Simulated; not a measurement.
## Data sheet: Pd (DFT)

Pd:
```
Pd
1.0
    0.00000     1.95366     1.95366
    1.95366     0.00000     1.95366
    1.95366     1.95366     0.00000
Pd
1
Direct
  0.00000   0.00000   0.00000
```

Space group Fm-3m (No. 225), fcc (Cu type); conventional cell a = b = c = 3.907 Å, α = β = γ = 90.00°.

Method: the unnamed program at the r²SCAN level (PAW). Structure relaxed to zero pressure with the same functional. Other levels are named where they apply.

**Cell and energy**

Volume per atom: 14.91 Å³
Density: 11.85 g/cm³

**Electronic structure**

Electronic character: metallic (no gap)
Density of states at the Fermi level: 2.3 states/eV per atom (mean over ±0.08 eV)
Gap with spin–orbit coupling: none (metallic)

**Mechanics**

- Bulk modulus (Birch–Murnaghan fit): 185 GPa
- Pressure derivative B′: 5.5
- Elastic constants (relaxed ions, GPa): C11 = 218, C12 = 169, C44 = 73.8
- Mechanical stability: stable (all eigenvalues of C positive)
- Hill bulk and shear moduli: 186 and 47.5 GPa
- Young's modulus: 131 GPa
- Poisson's ratio: 0.38
- Debye temperature from the elastic constants: 273 K

Measured values beside these (the calculation is for a static lattice, so differences also hold thermal and zero-point effects unless the basis says static lattice):

| quantity | measured | r²SCAN | basis and source |
|---|---|---|---|
| a (Å) | 3.876 | 3.907 | static lattice; 0 K; static lattice: zero-point anharmonic expansion removed; as given in Daniel Mejia-Rodriguez, S. B. Trickey, Physical review. B. (2018), arXiv:1807.09216 |
| B₀ (GPa) | 195 | 185 | static lattice; 0 K; zero-point energy and finite temperature contributions removed; as given in Vázquez-Parga, Fernández-Martínez, Viñes, J. Chem. Theory Comput. (2023), doi:10.1021/acs.jctc.3c00612 |
| C11 (GPa) | 234 | 218 | 0 K or low temperature; 0 K; extrapolated to 0 K; zero-point effects included; as given in Cristiano Malica, Andrea Dal Corso, Journal of Physics Condensed Matter (2021), arXiv:2109.00459 |
| C12 (GPa) | 176 | 169 | 0 K or low temperature; 0 K; extrapolated to 0 K; zero-point effects included; as given in Cristiano Malica, Andrea Dal Corso, Journal of Physics Condensed Matter (2021), arXiv:2109.00459 |
| C44 (GPa) | 71.2 | 73.8 | 0 K or low temperature; 0 K; extrapolated to 0 K; zero-point effects included; as given in Cristiano Malica, Andrea Dal Corso, Journal of Physics Condensed Matter (2021), arXiv:2109.00459 |

The r²SCAN relaxation kept the symmetry of its start. No spin polarisation was allowed. As this level gives no gap, shear constants depend on the k-mesh and smearing (Fermi–Dirac, 0.1 eV here). On the denser mesh and wider smearing of the elastic run this cell carries a stress of 0.4 GPa. Scalar-relativistic: spin–orbit coupling is off unless named, which matters more the heavier the elements.

Potentials: the later of the program's two PAW sets.
